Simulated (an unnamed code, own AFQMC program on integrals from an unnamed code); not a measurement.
**N₂ (triplet): quantum Monte Carlo beside coupled cluster, cc-pVDZ**

Aim: compute N₂ (triplet) with auxiliary-field quantum Monte Carlo on the same integrals as coupled cluster, and set the energies side by side.

Method: cc-pVDZ, frozen cores; program: unnamed code, Gaussian basis, and an in-house AFQMC program on its integrals; all values are calculated.

Plan: PBE (unrestricted); r2SCAN (unrestricted); CCSD(T) on UHF; PBE0 (unrestricted); B3LYP (unrestricted); CCSDT(Q) on UHF; wB97M-V (unrestricted); B2PLYP (unrestricted); CCSDTQ on UHF; CCSD(T) on UHF; Phaseless AFQMC, CISD trial on UHF; Phaseless AFQMC, single-determinant trial on UHF; Free-projection AFQMC, CISD trial on UHF; Phaseless AFQMC, first-order trial on UHF; Phaseless AFQMC, CISD trial on UHF.

2 further runs of the same task are left out: 2 that didn't finish.

### Step 1. The geometry

The geometry is a PBE0/def2-TZVP stationary point (not a proven minimum).

2 atoms, charge 0, spin multiplicity 3.

Atoms are counted from 1 here; the program's logs count them from 0.

Bond lengths: N1–N2 1.266 Å.

### Step 2. PBE (unrestricted)

Contents of in.yaml:

```yaml
crystal:
  periodic: [false, false, false]
  atoms:
    - {symbol: N, position_ang: [0.000000, 0.000000, 0.000000]}
    - {symbol: N, position_ang: [0.000000, 0.000000, 1.266308]}
basis:
  gaussian: {orbitals: cc-pVDZ}
magnetization: {spin_polarized: true, initial_magnetization: 2}
hamiltonian: {xc: {name: PBE}}
output: {orbitals: {seedname: orbitals}}
```

The run is started by

```bash
$ dft run in.yaml --threads 1 --pin off --events-out ev --progress --plain --max-ram 5632MiB --backend cpu
```

Log:

```text
Functional definition: PBE
  name "PBE"
  cite "Perdew, Burke & Ernzerhof, Phys. Rev. Lett. 77, 3865 (1996) doi:10.1103/PhysRevLett.77.3865"
  parent pbe
  parameter kappa = 0.804
  parameter beta = 0.06672455060314922
  exchange = pbe_x(kappa = kappa, mu = beta*pi^2/3)
  correlation = pbe_c(beta = beta)
274 factors; integrals over basis functions are off by at most 1.5e-3 eV
mean field evaluation 1: about -2969.2023 eV, gradient 1.2e1 eV
mean field evaluation 2: about -2969.7708 eV, gradient 1.2e1 eV
mean field evaluation 4: about -2970.8536 eV, gradient 2.6e0 eV
mean field evaluation 8: about -2970.8842 eV, gradient 5.6e-2 eV
mean field evaluation 16: about -2970.8843 eV, gradient 7.7e-5 eV
mean field evaluation 32: about -2970.8870 eV, gradient 1.3e-1 eV
mean field evaluation 64: about -2969.7544 eV, gradient 4.3e0 eV
mean field -2970.88425947 eV, -109.1779827977 hartree, gradient 9.0e-7 eV, S^2 2.003517; 8 other end points of the search recorded, 0 dependent functions left out
reference -2970.88426680 eV, -109.1779830670 hartree; 8, 6 occupied and 20, 22 virtual orbitals, 274 factors
Total energy: -2970.88426680 eV, -109.1779830670 hartree
```

It took 0.88 s on 1 thread of AMD EPYC 7R13 (Zen 3), shared host.

From the report: ⟨S²⟩ of the determinant 2.004 (pure triplet: 2.00).

### Step 3. r2SCAN (unrestricted)

in.yaml: that of step 2 with these lines changed.

```diff
@@ -8,3 +8,2 @@
 magnetization: {spin_polarized: true, initial_magnetization: 2}
-hamiltonian: {xc: {name: PBE}}
-output: {orbitals: {seedname: orbitals}}
+hamiltonian: {xc: {name: r2SCAN}}
```

The command is unchanged.

Log (excerpt; [...] marks lines left out):

```text
Functional definition: r2SCAN
  name "r2SCAN"
  cite "Furness, Kaplan, Ning, Perdew & Sun, J. Phys. Chem. Lett. 11, 8208 (2020) doi:10.1021/acs.jpclett.0c02405"
  cite "Furness, Kaplan, Ning, Perdew & Sun, J. Phys. Chem. Lett. 11, 9248 (2020) doi:10.1021/acs.jpclett.0c03077"
  parent r2scan
[...]
274 factors; integrals over basis functions are off by at most 1.5e-3 eV
[...]
mean field -2972.77580965 eV, -109.2474959848 hartree, gradient 2.2e-5 eV, S^2 2.006629; 6 other end points of the search recorded, 0 dependent functions left out
reference -2972.77581208 eV, -109.2474960740 hartree; 8, 6 occupied and 20, 22 virtual orbitals, 274 factors
Total energy: -2972.77581208 eV, -109.2474960740 hartree
```

It took 1.4 s on 1 thread of AMD EPYC 7R13 (Zen 3), shared host.

From the report: ⟨S²⟩ of the determinant 2.007 (pure triplet: 2.00).

### Step 4. CCSD(T) on UHF

in.yaml: that of step 3 with these lines changed.

```diff
@@ -8,2 +8,2 @@
 magnetization: {spin_polarized: true, initial_magnetization: 2}
-hamiltonian: {xc: {name: r2SCAN}}
+correlation: {method: ccsd_t, electrons: outside_noble_gas, hamiltonian_folder: ham}
```

The run is started by

```bash
$ dft run in.yaml --threads 1 --pin off --events-out ev --progress --plain --max-ram 16896MiB --backend cuda --devices 0, --max-vram 18GiB
```

Log (excerpt; [...] marks lines left out):

```text
Functional definition: HF
  name "HF"
  cite "Fock, Z. Phys. 61, 126 (1930) doi:10.1007/BF01340294"
  parent pbe
[...]
274 factors; integrals over basis functions are off by at most 1.5e-3 eV
[...]
mean field -2959.49077043 eV, -108.7592797985 hartree, gradient 3.4e-6 eV, S^2 2.266394; 16 other end points of the search recorded, 0 dependent functions left out
determinant -2959.49077043 eV, -108.7592797985 hartree, with singles and doubles -2966.83183106 eV, -109.0290588005 hartree
determinant -2958.27301814 eV, -108.7145282271 hartree, with singles and doubles -2965.71408904 eV, -108.9879825391 hartree
determinant -2957.59834883 eV, -108.6897345873 hartree, with singles and doubles -2965.87010574 eV, -108.9937160470 hartree
determinant -2957.33127427 eV, -108.6799197782 hartree, with singles and doubles -2965.89705099 eV, -108.9947062668 hartree
determinant -2959.40684474 eV, -108.7561955862 hartree, with singles and doubles -2966.87301170 eV, -109.0305721610 hartree
determinant -2959.49077043 eV, -108.7592797985 hartree, with singles and doubles -2966.87105403 eV, -109.0305002182 hartree
determinant -2959.40684474 eV, -108.7561955862 hartree, with singles and doubles -2966.88366615 eV, -109.0309637051 hartree
[...]
2 core orbitals not correlated: weight in the atoms' cores, before any rotation towards them, 1.000 or more for the frozen orbitals, at most 0.000 for the correlated occupied ones
reference -2959.40684474 eV, -108.7561955862 hartree; 6, 4 occupied and 20, 22 virtual orbitals, 274 factors
second order -6.69045618 eV of doubles, -0.00000000 eV of singles
cycle   1  -7.47682150 eV  change   -9.2e-8 eV  update   5.5e-7
perturbative correction -0.35519258 eV, -0.0130530865 hartree
WARN: the results are in doubt because among natural orbitals full CI differs from the method by -0.083 eV
Total energy: -2967.23885882 eV, -109.0440167950 hartree
In doubt: among natural orbitals full CI differs from the method by -0.083 eV
```

Run time: 2.5 s. Hardware: 1 × NVIDIA H100 80GB HBM3 with 1 thread of AMD EPYC 7R13 (Zen 3), shared host.

From the report: ⟨S²⟩ of the determinant 2.011 (pure triplet: 2.00); correlation -7.8320 eV; T1 0.013; largest double amplitude 0.20. The program marks this result as in doubt; its last lines say why.

This run also writes the integrals to the folder ham.

### Step 5. PBE0 (unrestricted)

in.yaml: that of step 4 with these lines changed.

```diff
@@ -8,2 +8,3 @@
 magnetization: {spin_polarized: true, initial_magnetization: 2}
-correlation: {method: ccsd_t, electrons: outside_noble_gas, hamiltonian_folder: ham}
+hamiltonian: {xc: {name: PBE0}}
+output: {orbitals: {seedname: orbitals}}
```

The run is started by

```bash
$ dft run in.yaml --threads 1 --pin off --events-out ev --progress --plain --max-ram 5632MiB --backend cpu
```

Log (excerpt; [...] marks lines left out):

```text
Functional definition: PBE0
  name "PBE0"
  cite "Adamo & Barone, J. Chem. Phys. 110, 6158 (1999) doi:10.1063/1.478522"
  cite "Perdew, Burke & Ernzerhof, Phys. Rev. Lett. 77, 3865 (1996) doi:10.1103/PhysRevLett.77.3865"
  parent pbe
[...]
274 factors; integrals over basis functions are off by at most 1.5e-3 eV
[...]
mean field -2970.90495543 eV, -109.1787433602 hartree, gradient 7.9e-6 eV, S^2 2.004746; 3 other end points of the search recorded, 0 dependent functions left out
reference -2970.90496096 eV, -109.1787435635 hartree; 8, 6 occupied and 20, 22 virtual orbitals, 274 factors
Total energy: -2970.90496096 eV, -109.1787435635 hartree
```

Wall time 0.85 s (1 thread of AMD EPYC 7R13 (Zen 3), shared host).

From the report: ⟨S²⟩ of the determinant 2.005 (pure triplet: 2.00).

### Step 6. B3LYP (unrestricted)

in.yaml: that of step 5 with these lines changed.

```diff
@@ -8,3 +8,2 @@
 magnetization: {spin_polarized: true, initial_magnetization: 2}
-hamiltonian: {xc: {name: PBE0}}
-output: {orbitals: {seedname: orbitals}}
+hamiltonian: {xc: {name: B3LYP}}
```

Launched as before.

Log (excerpt; [...] marks lines left out):

```text
Functional definition: B3LYP
  name "B3LYP"
  cite "Stephens, Devlin, Chabalowski & Frisch, J. Phys. Chem. 98, 11623 (1994) doi:10.1021/j100096a001"
  cite "Becke, Phys. Rev. A 38, 3098 (1988) doi:10.1103/PhysRevA.38.3098"
  cite "Lee, Yang & Parr, Phys. Rev. B 37, 785 (1988) doi:10.1103/PhysRevB.37.785"
  cite "Vosko, Wilk & Nusair, Can. J. Phys. 58, 1200 (1980) doi:10.1139/p80-159"
[...]
274 factors; integrals over basis functions are off by at most 1.5e-3 eV
[...]
mean field -2974.21662115 eV, -109.3004448309 hartree, gradient 2.0e-5 eV, S^2 2.003938; 5 other end points of the search recorded, 0 dependent functions left out
reference -2974.21670020 eV, -109.3004477358 hartree; 8, 6 occupied and 20, 22 virtual orbitals, 274 factors
Total energy: -2974.21670020 eV, -109.3004477358 hartree
```

It took 0.91 s on 1 thread of AMD EPYC 7R13 (Zen 3), shared host.

From the report: ⟨S²⟩ of the determinant 2.004 (pure triplet: 2.00).

### Step 7. CCSDT(Q) on UHF

in.yaml: that of step 6 with these lines changed.

```diff
@@ -8,2 +8,2 @@
 magnetization: {spin_polarized: true, initial_magnetization: 2}
-hamiltonian: {xc: {name: B3LYP}}
+correlation: {method: ccsdt_q, electrons: outside_noble_gas}
```

The run is started by

```bash
$ dft run in.yaml --threads 1 --pin off --events-out ev --progress --plain --max-ram 16896MiB --backend cuda --devices 0, --max-vram 18GiB
```

Log (excerpt; [...] marks lines left out):

```text
Functional definition: HF
  name "HF"
  cite "Fock, Z. Phys. 61, 126 (1930) doi:10.1007/BF01340294"
  parent pbe
[...]
481 factors; integrals over basis functions are off by at most 9.2e-8 eV
[...]
mean field -2959.49079524 eV, -108.7592807101 hartree, gradient 5.5e-6 eV, S^2 2.266398; 16 other end points of the search recorded, 0 dependent functions left out
determinant -2959.49079524 eV, -108.7592807101 hartree, with singles and doubles -2966.83184159 eV, -109.0290591878 hartree
determinant -2958.27305936 eV, -108.7145297418 hartree, with singles and doubles -2965.71411768 eV, -108.9879835914 hartree
determinant -2957.59838642 eV, -108.6897359687 hartree, with singles and doubles -2965.87012669 eV, -108.9937168169 hartree
determinant -2957.33130741 eV, -108.6799209962 hartree, with singles and doubles -2965.89707501 eV, -108.9947071493 hartree
determinant -2959.40686613 eV, -108.7561963724 hartree, with singles and doubles -2966.87302468 eV, -109.0305726382 hartree
determinant -2959.49079524 eV, -108.7592807101 hartree, with singles and doubles -2966.87106474 eV, -109.0305006117 hartree
determinant -2959.40686613 eV, -108.7561963724 hartree, with singles and doubles -2966.88367977 eV, -109.0309642055 hartree
2 core orbitals not correlated: weight in the atoms' cores, before any rotation towards them, 1.000 or more for the frozen orbitals, at most 0.000 for the correlated occupied ones
reference -2959.40686613 eV, -108.7561963724 hartree; 6, 4 occupied and 20, 22 virtual orbitals, 481 factors
second order -6.69046128 eV of doubles, -0.00000000 eV of singles
cycle   1  -7.03683346 eV  change   -3.5e-1 eV  update   7.4e-2
[...]
cycle  22  -8.21283691 eV  change   -3.7e-7 eV  update   8.2e-8
perturbative correction -0.13408044 eV, -0.0049273655 hartree
WARN: these amplitudes may be one of several solutions (largest doubles amplitude 0.89, level shift 0.00 eV)
Total energy: -2967.75378349 eV, -109.0629399273 hartree
```

Wall time 3.5 s (1 × NVIDIA H100 80GB HBM3 with 1 thread of AMD EPYC 7R13 (Zen 3), shared host).

From the report: ⟨S²⟩ of the determinant 2.011 (pure triplet: 2.00); correlation -8.3469 eV; T1 0.013; largest double amplitude 0.89. The report flags that the cluster equations may have other roots.

### Step 8. wB97M-V (unrestricted)

in.yaml: that of step 7 with these lines changed.

```diff
@@ -8,2 +8,3 @@
 magnetization: {spin_polarized: true, initial_magnetization: 2}
-correlation: {method: ccsdt_q, electrons: outside_noble_gas}
+hamiltonian: {xc: {name: wB97M-V}}
+output: {orbitals: {seedname: orbitals}}
```

The run is started by

```bash
$ dft run in.yaml --threads 1 --pin off --events-out ev --progress --plain --max-ram 5632MiB --backend cpu
```

Log (excerpt; [...] marks lines left out):

```text
Functional definition: wB97M-V
  name "wB97M-V"
  cite "Mardirossian & Head-Gordon, J. Chem. Phys. 144, 214110 (2016) doi:10.1063/1.4952647"
  cite "Becke, J. Chem. Phys. 107, 8554 (1997) doi:10.1063/1.475007"
  cite "Vydrov & Van Voorhis, J. Chem. Phys. 133, 244103 (2010) doi:10.1063/1.3521275"
  # Of w^i u^j: cxij and so on, Table III.
[...]
  gx(w, u) = 1 - cx + cx01*u + cx10*w
  gss(w, u) = css00 + css04*u^4 + css10*w + css20*w^2 + css43*w^4*u^3
  gos(w, u) = cos00 + cos10*w + (cos20 + cos21*u)*w^2 + (cos60 + cos61*u)*w^6
[...]
      + integral(e_c_pw_mod_opposite_spin*gos(b97_w_opposite, b97_u_opposite)) + vv10(b, c)
274 factors; integrals over basis functions are off by at most 1.5e-3 eV
60 factors; integrals over basis functions are off by at most 1.8e-5 eV
[...]
mean field -2973.32612712 eV, -109.2677197787 hartree, gradient 2.2e-5 eV, S^2 2.002849; 4 other end points of the search recorded, 0 dependent functions left out
reference -2973.32613894 eV, -109.2677202133 hartree; 8, 6 occupied and 20, 22 virtual orbitals, 274 factors
Total energy: -2973.32613894 eV, -109.2677202133 hartree
```

Run time: 2.2 s. Hardware: 1 thread of AMD EPYC 7R13 (Zen 3), shared host.

From the report: ⟨S²⟩ of the determinant 2.003 (pure triplet: 2.00).

### Step 9. B2PLYP (unrestricted)

in.yaml: that of step 8 with these lines changed.

```diff
@@ -8,3 +8,3 @@
 magnetization: {spin_polarized: true, initial_magnetization: 2}
-hamiltonian: {xc: {name: wB97M-V}}
-output: {orbitals: {seedname: orbitals}}
+hamiltonian: {xc: {name: B2PLYP}}
+correlation: {electrons: outside_noble_gas}
```

Launched as before.

Log (excerpt; [...] marks lines left out):

```text
Functional definition: B2PLYP
  name "B2PLYP"
  cite "Grimme, J. Chem. Phys. 124, 034108 (2006) doi:10.1063/1.2148954"
  cite "Becke, Phys. Rev. A 38, 3098 (1988) doi:10.1103/PhysRevA.38.3098"
  cite "Lee, Yang & Parr, Phys. Rev. B 37, 785 (1988) doi:10.1103/PhysRevB.37.785"
[...]
274 factors; integrals over basis functions are off by at most 1.5e-3 eV
[...]
mean field -2969.33799913 eV, -109.1211587786 hartree, gradient 2.3e-6 eV, S^2 2.006348; 6 other end points of the search recorded, 0 dependent functions left out
2 core orbitals not correlated: weight in the atoms' cores, before any rotation towards them, 1.000 or more for the frozen orbitals, at most 0.000 for the correlated occupied ones
reference -2969.33805076 eV, -109.1211606757 hartree; 6, 4 occupied and 20, 22 virtual orbitals, 274 factors
second order -8.39478415 eV of doubles, -0.00000000 eV of singles
Total energy: -2971.60464248 eV, -109.2044563851 hartree
```

It took 0.82 s on 1 thread of AMD EPYC 7R13 (Zen 3), shared host.

From the report: ⟨S²⟩ of the determinant 2.006 (pure triplet: 2.00).

### Step 10. CCSDTQ on UHF

in.yaml: that of step 9 with these lines changed.

```diff
@@ -8,3 +8,2 @@
 magnetization: {spin_polarized: true, initial_magnetization: 2}
-hamiltonian: {xc: {name: B2PLYP}}
-correlation: {electrons: outside_noble_gas}
+correlation: {method: ccsdtq, electrons: outside_noble_gas}
```

The run is started by

```bash
$ dft run in.yaml --threads 1 --pin off --events-out ev --progress --plain --max-ram 16896MiB --backend cuda --devices 0, --max-vram 18GiB
```

Log (excerpt; [...] marks lines left out):

```text
Functional definition: HF
  name "HF"
  cite "Fock, Z. Phys. 61, 126 (1930) doi:10.1007/BF01340294"
  parent pbe
[...]
481 factors; integrals over basis functions are off by at most 9.2e-8 eV
[...]
mean field -2959.49079524 eV, -108.7592807101 hartree, gradient 5.5e-6 eV, S^2 2.266398; 16 other end points of the search recorded, 0 dependent functions left out
determinant -2959.49079524 eV, -108.7592807101 hartree, with singles and doubles -2966.83184159 eV, -109.0290591878 hartree
determinant -2958.27305936 eV, -108.7145297418 hartree, with singles and doubles -2965.71411768 eV, -108.9879835914 hartree
determinant -2957.59838642 eV, -108.6897359687 hartree, with singles and doubles -2965.87012669 eV, -108.9937168169 hartree
determinant -2957.33130741 eV, -108.6799209962 hartree, with singles and doubles -2965.89707501 eV, -108.9947071493 hartree
determinant -2959.40686613 eV, -108.7561963724 hartree, with singles and doubles -2966.87302468 eV, -109.0305726382 hartree
determinant -2959.49079524 eV, -108.7592807101 hartree, with singles and doubles -2966.87106474 eV, -109.0305006117 hartree
determinant -2959.40686613 eV, -108.7561963724 hartree, with singles and doubles -2966.88367977 eV, -109.0309642055 hartree
2 core orbitals not correlated: weight in the atoms' cores, before any rotation towards them, 1.000 or more for the frozen orbitals, at most 0.000 for the correlated occupied ones
reference -2959.40686613 eV, -108.7561963724 hartree; 6, 4 occupied and 20, 22 virtual orbitals, 481 factors
second order -6.69046128 eV of doubles, -0.00000000 eV of singles
cycle   1  -7.03683346 eV  change   -3.5e-1 eV  update   7.5e-2
[...]
cycle  22  -8.29541256 eV  change   -9.1e-7 eV  update   9.6e-7
WARN: these amplitudes may be one of several solutions (largest doubles amplitude 0.97, level shift 0.00 eV)
Total energy: -2967.70227869 eV, -109.0610471611 hartree
```

It took 27 s on 1 × NVIDIA H100 80GB HBM3 with 1 thread of AMD EPYC 7R13 (Zen 3), shared host.

From the report: ⟨S²⟩ of the determinant 2.011 (pure triplet: 2.00); correlation -8.2954 eV; T1 0.013; largest double amplitude 0.97. The report flags that the cluster equations may have other roots.

### Step 11. CCSD(T) on UHF

Contents of in.yaml:

```yaml
crystal:
  periodic: [false, false, false]
  atoms:
    - {symbol: N, position_ang: [0.000000, 0.000000, 0.000000]}
    - {symbol: N, position_ang: [0.000000, 0.000000, 1.266308]}
basis:
  gaussian: {orbitals: def2-TZVPP}
magnetization: {spin_polarized: true, initial_magnetization: 2}
correlation: {method: ccsd_t, electrons: outside_noble_gas}
```

Launched as before.

Log (excerpt; [...] marks lines left out):

```text
Functional definition: HF
  name "HF"
  cite "Fock, Z. Phys. 61, 126 (1930) doi:10.1007/BF01340294"
  parent pbe
[...]
395 factors; integrals over basis functions are off by at most 6.4e-4 eV
[...]
mean field -2960.37175002 eV, -108.7916552012 hartree, gradient 2.9e-6 eV, S^2 2.280574; 16 other end points of the search recorded, 0 dependent functions left out
determinant -2960.37175002 eV, -108.7916552012 hartree, with singles and doubles -2969.26930259 eV, -109.1186342273 hartree
determinant -2959.15161892 eV, -108.7468162102 hartree, with singles and doubles -2968.26953916 eV, -109.0818935987 hartree
determinant -2958.41065895 eV, -108.7195864338 hartree, with singles and doubles -2968.21342935 eV, -109.0798316014 hartree
determinant -2958.12581069 eV, -108.7091184530 hartree, with singles and doubles -2968.31640194 eV, -109.0836157741 hartree
determinant -2960.28179507 eV, -108.7883494179 hartree, with singles and doubles -2969.33889336 eV, -109.1211916409 hartree
2 core orbitals not correlated: weight in the atoms' cores, before any rotation towards them, 1.000 or more for the frozen orbitals, at most 0.000 for the correlated occupied ones
reference -2960.37175002 eV, -108.7916552012 hartree; 6, 4 occupied and 54, 56 virtual orbitals, 395 factors
second order -7.64661029 eV of doubles, -0.00000000 eV of singles
cycle   1  -8.84361247 eV  change   -8.4e-1 eV  update   2.5e-2
[...]
cycle  12  -8.89989757 eV  change    3.8e-6 eV  update   8.9e-6
perturbative correction -0.48649755 eV, -0.0178784553 hartree
WARN: the results are in doubt because among natural orbitals full CI differs from the method by -0.082 eV
Total energy: -2969.75814515 eV, -109.1365988598 hartree
In doubt: among natural orbitals full CI differs from the method by -0.082 eV
```

Run time: 2.7 s. Hardware: 1 × NVIDIA H100 80GB HBM3 with 1 thread of AMD EPYC 7R13 (Zen 3), shared host.

From the report: ⟨S²⟩ of the determinant 2.281 (pure triplet: 2.00); correlation -9.3864 eV; T1 0.064; largest double amplitude 0.16. The program marks this result as in doubt; its last lines say why.

[end of part 1 of 2]
